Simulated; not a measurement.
**GeRh: competing structures**

Method: DFT PBE, scalar-relativistic, plane waves, PAW. All cells share a 420 eV cutoff and Γ-centred k meshes spaced at most 0.3 Å⁻¹ (0.19 for metals, 2π included).

These are static lattice energies at zero pressure. Only the structures computed here compete, so a lower one can exist. The k mesh leaves about 4 meV/atom of noise in metals. No run is spin-polarised.

```csv
#,started from,space group,atoms,V (Å³/atom),ΔE (meV/atom),gap on mesh (eV)
1,database cell,Pnma (No. 62),8,15.5,0,0.00
2,database cell,P2_13 (No. 198),8,15.0,40,0.00
3,"wurtzite type, changed",P6_3/mmc (No. 194),4,19.2,416,0.00
4,CoSn type,P6/mmm (No. 191),6,16.8,644,0.00
```

The lowest structure: Space group Pnma (No. 62), orthorhombic, a = 5.712 Å, b = 3.336 Å, c = 6.494 Å. Ge is coordinated by 6 Rh at 2.49–2.58 Å and 2 Ge at 2.89 Å (next Ge at 3.34 Å); around Rh lie 6 Ge at 2.49–2.58 Å (next Rh at 2.92 Å). Its energy against the elements is -0.54 eV/atom. The zero of energy is the lowest elemental structures computed at the same level; no fitted shifts are applied.

```cif
data_structure
_symmetry_space_group_name_H-M 'Pnma'
_symmetry_Int_Tables_number 62
_cell_length_a 5.7120
_cell_length_b 3.3358
_cell_length_c 6.4936
_cell_angle_alpha 90.000
_cell_angle_beta 90.000
_cell_angle_gamma 90.000
_cell_volume 123.73
loop_
_atom_site_label
_atom_site_type_symbol
_atom_site_symmetry_multiplicity
_atom_site_Wyckoff_symbol
_atom_site_fract_x
_atom_site_fract_y
_atom_site_fract_z
_atom_site_occupancy
Ge1 Ge 4 c 0.80699 0.75000 0.56512 1
Rh1 Rh 4 c 0.99533 0.75000 0.20329 1
```

The second: Space group P2_13 (No. 198), cubic, a = 4.937 Å. Ge is coordinated by 4 Rh at 2.44–2.50 Å, 3 Rh at 2.90 Å and 6 Ge at 3.07 Å; Rh is coordinated by 4 Ge at 2.44–2.50 Å, 3 Ge at 2.90 Å and 6 Rh at 3.02 Å.

Run times: 8 of the runs behind this took 1.4 s to 11 min of wall time each (median 48 s), on 1 to 4 threads of Arm Neoverse V1 (where recorded). Launch command of the longest: `dft run input.yaml --threads 1 --pin off --max-ram 2560MiB --backend cpu --events-out ev --progress --plain --runs-dir out`. Some hosts were shared, and the program was a development build.
